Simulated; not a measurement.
Results of LDA (PAW) for fcc Pd.

Settings: plane-wave cutoff 520 eV, 28×28×28 k mesh, Fermi–Dirac smearing of 0.041 eV (chosen automatically by the program), scalar-relativistic PAW data made under PBE.

Computed at the level's own relaxed cell.

Elastic tensor (GPa, Voigt notation, ions relaxed):

```
  270.7   204.6   204.6     0.0     0.0     0.0
  204.6   270.7   204.6     0.0     0.0     0.0
  204.6   204.6   270.7     0.0     0.0     0.0
    0.0     0.0     0.0    79.0     0.0     0.0
    0.0     0.0     0.0     0.0    79.0     0.0
    0.0     0.0     0.0     0.0     0.0    79.0
```

**Question.** Work out the Voigt, Reuss and Hill averages of the bulk and shear moduli, Young's modulus and Poisson's ratio from the printed constants.

**Answer.** K_V = [C11 + C22 + C33 + 2(C12 + C13 + C23)]/9 = [812.1 + 2 × 613.8]/9 = 226.6 GPa. G_V = [812.1 − 613.8 + 3 × 237.0]/15 = 60.6 GPa. From the compliances S = C⁻¹, K_R = 226.6 and G_R = 50.8 GPa. Hill means: K = 226.6, G = 55.7 GPa. E = 9KG/(3K + G) = 154 GPa, ν = (3K − 2G)/(6K + 2G) = 0.39, K/G = 4.07.

Measured, for comparison: elastic constant C11 234 GPa, elastic constant C12 176 GPa, elastic constant C44 71.2 GPa (0 K, extrapolated to 0 K; zero-point effects included; as tabulated in Malica and Corso (2021), arXiv:2109.00459). Computed less measured: elastic constant C11 +16 %, elastic constant C12 +16 %, elastic constant C44 +11 %.

The program is a quantum-chemistry and plane-wave code.
